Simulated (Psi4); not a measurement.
# C3H6 (propene): M06-L/cc-pVDZ

Aim: the vertical ionisation energy of C3H6 (propene) at M06-L/cc-pVDZ, from 2 runs. 

The calculation is run with Psi4 1.11.

1 further run of the same task is left out (set aside as unsound or not needed).

**Experimental background.**

From NIST CCCBDB, for the gas: dipole moment 0.36 D.

The results are compared with them further down.

## (1) The system as given

C3H6: 9 atoms, total charge 0, spin state singlet. As SMILES, `C=CC`. The coordinates come from a PBE0-D4/def2-TZVP relaxation.

Bond lengths: C1–C2 1.325 Å, C2–C3 1.490 Å, C1–H4 1.086 Å, C1–H5 1.084 Å, C2–H6 1.088 Å, C3–H7 1.095 Å, C3–H8 1.095 Å, C3–H9 1.092 Å. Some angles: C1–C2–C3 125.1°, C1–C2–H6 118.7°, C3–C2–H6 116.2°, C2–C1–H4 121.4°, C2–C1–H5 121.6°, C2–C3–H7 111.0°, C2–C3–H8 111.0°, C2–C3–H9 111.5°, H4–C1–H5 117.0°, H7–C3–H8 106.6°.

## (2) The energy at M06-L/cc-pVDZ

c3h6.xyz reads:

```xyz
9
C3H6
C     -1.129400     0.554100    -0.580200
C      0.157600     0.266300    -0.447400
C      0.744900    -0.543600     0.656400
H     -1.864800     0.202700     0.137400
H     -1.495500     1.149800    -1.408200
H      0.857000     0.641500    -1.192300
H      1.261600    -1.425300     0.264300
H      1.490400     0.033400     1.212800
H     -0.021900    -0.879100     1.357300
```

c3h6.py reads:

```python
import psi4

psi4.set_memory('1600 MB')
psi4.set_num_threads(1)
psi4.core.set_output_file('psi4.out', False)

with open('c3h6.xyz') as f:
    atoms = ''.join(f.readlines()[2:])
m = psi4.geometry('0 1\n' + atoms + 'symmetry c1')

psi4.set_options({
    'basis': 'cc-pVDZ',
    'puream': True,
    'e_convergence': 1e-09,
    'd_convergence': 1e-08,
    'scf_type': 'pk',
    'dft_radial_points': 99,
    'dft_spherical_points': 590,
})

E = psi4.energy('m06-l')
print(f'm06-l energy: {E:.10f} Eh')
```

Started as:

```
$ python c3h6.py
```

psi4.out:

```text
[...]
  Running in c1 symmetry.
[...]
  Nuclear repulsion =   70.998120861376321
[...]
  Multiplicity = 1
[...]
  Nalpha       = 12
  Nbeta        = 12
[...]
    Number of basis functions: 72
[...]
   @RKS iter   1:  -117.55390360619478   -2.60344e-01   1.03614e-02 ADIIS/DIIS
[...]
   @RKS iter  12:  -117.89032794211316   -6.39488e-13   1.11758e-09 DIIS
[...]
    Orbital Energies [Eh]
    ---------------------
    Doubly Occupied:
       1A    -10.058987     2A    -10.054321     3A    -10.044409
       4A     -0.750358     5A     -0.648070     6A     -0.514286
       7A     -0.426289     8A     -0.382502     9A     -0.375864
      10A     -0.332952    11A     -0.307515    12A     -0.230125
[...]
  @RKS Final Energy:  -117.89032794211316
   => Energetics <=
    Nuclear Repulsion Energy =             70.9981208613763215
    One-Electron Energy =                -297.3868861560619052
    Two-Electron Energy =                 127.0015209692523683
    DFT Exchange-Correlation Energy =     -18.5030836166799411
    Empirical Dispersion Energy =           0.0000000000000000
    VV10 Nonlocal Energy =                  0.0000000000000000
    Total Energy =                       -117.8903279421131600
[...]
 Multipole Moments:
 ------------------------------------------------------------------------------------
     Multipole            Electronic (a.u.)      Nuclear  (a.u.)        Total (a.u.)
 ------------------------------------------------------------------------------------
 L = 1.  Multiply by 2.5417464519 to convert [e a0] to [Debye]
 Dipole X            :         -0.3924395            0.5462822            0.1538427
 Dipole Y            :          0.5963713           -0.6666794           -0.0703081
 Dipole Z            :         -0.8228124            0.8939091            0.0710967
 Magnitude           :                                                    0.1834817
[...]
```

Standard output:

```text
m06-l energy: -117.8903279421 Eh
```

Run time: 49 s. Hardware: 1 thread of Intel Xeon Platinum 8259CL at 2.50GHz (Skylake/Cascade Lake), shared host; peak memory 1.1 GiB.

## (3) The doublet cation: energy and forces at UM06-L/cc-pVDZ

c3h6.dat reads:

```
memory 1.6 GB

molecule {
  1 2
  C
  C 1 1.325456
  C 2 1.489709 1 125.10552
  H 1 1.08593 2 121.40526 3 0.01461
  H 1 1.08373 4 116.99948 2 -179.99505
  H 2 1.08849 1 118.71729 5 0.01561
  H 3 1.094585 2 111.01457 6 -59.19719
  H 3 1.09466 7 106.56977 2 -120.99905
  H 3 1.091697 7 108.30056 8 -116.32554
  symmetry c1
}

set reference uks
set puream true
set e_convergence 1e-09
set d_convergence 1e-08
set scf_type pk
set dft_radial_points 99
set dft_spherical_points 590
set maxiter 100

energy_value, wavefunction = gradient("m06-l/cc-pVDZ", return_wfn=True)
oeprop(wavefunction, "MULLIKEN_CHARGES", "QUADRUPOLE", "LOWDIN_CHARGES", title="M06-L")
print_variables()
```

Started as:

```
$ psi4 c3h6.dat c3h6.out -n 1
```

c3h6.out (excerpt; [...] marks lines left out):

```text
[...]
  Running in c1 symmetry.
[...]
  Nuclear repulsion =   70.998131704016544
[...]
  Multiplicity = 2
[...]
  Nalpha       = 12
  Nbeta        = 11
[...]
    Number of basis functions: 72
[...]
   @UKS iter   1:  -117.37626396791205   -8.27038e-02   7.31621e-03 DIIS/ADIIS
[...]
   @UKS iter  13:  -117.53501511501354   -6.67910e-13   2.32985e-09 DIIS
[...]
   @S^2 Observed:                7.533039674E-01
[...]
  @UKS Final Energy:  -117.53501511501354
   => Energetics <=
    Nuclear Repulsion Energy =             70.9981317040165436
    One-Electron Energy =                -290.7432878622994394
    Two-Electron Energy =                 120.4165949261928859
    DFT Exchange-Correlation Energy =     -18.2064538829235296
    Empirical Dispersion Energy =           0.0000000000000000
    VV10 Nonlocal Energy =                  0.0000000000000000
    Total Energy =                       -117.5350151150135360
[...]
  -Total Gradient:
     Atom            X                  Y                   Z
    ------   -----------------  -----------------  -----------------
       1        0.000004336939     0.001739790917     0.086796535775
       2        0.000004924906     0.023198962995    -0.112715071972
       3        0.000052413441    -0.011490891797     0.037616074548
       4        0.000002729004     0.005375821140     0.004524206847
       5       -0.000007257153    -0.005788190182     0.004674800000
       6       -0.000000765700    -0.006741123727    -0.003290501309
       7       -0.003959904888    -0.004635001502    -0.009444698615
       8        0.003909866311    -0.004642567580    -0.009415803815
       9       -0.000006258964     0.002982394896     0.001249090115
[...]
 Multipole Moments:
 ------------------------------------------------------------------------------------
[...]
```

It took 85 s on 1 thread of Intel Xeon Platinum 8259CL at 2.50GHz (Skylake/Cascade Lake), shared host; peak memory 1.1 GiB.

## (4) Summary of results

Level: M06-L/cc-pVDZ.

| quantity | value |
| --- | --- |
| singlet C3H6: total energy | -117.89033 Eh |
| singlet C3H6: dipole moment | 0.47 D |
| singlet C3H6: HOMO energy | -6.26 eV |
| singlet C3H6: LUMO energy | -0.09 eV |
| singlet C3H6: HOMO–LUMO gap | 6.18 eV |
| doublet cation: total energy | -117.53502 Eh |
| doublet cation: HOMO energy (highest over α and β) | -14.83 eV |
| doublet cation: LUMO energy (lowest over α and β) | -12.82 eV |
| doublet cation: ⟨S²⟩ | 0.753 |
| doublet cation: largest force on an atom | 5.918 eV/Å |
| vertical ionisation energy (to the doublet cation) | 9.669 eV |

**Reading.** Removing an electron at fixed nuclei costs 9.67 eV (223 kcal/mol). −ε(HOMO) before ionisation, 6.26 eV, is 3.41 eV below this ionisation energy. At M06-L/cc-pVDZ: The measured dipole moment is 0.36 D (NIST CCCBDB); the computed value is 0.11 D (30 %) too high.
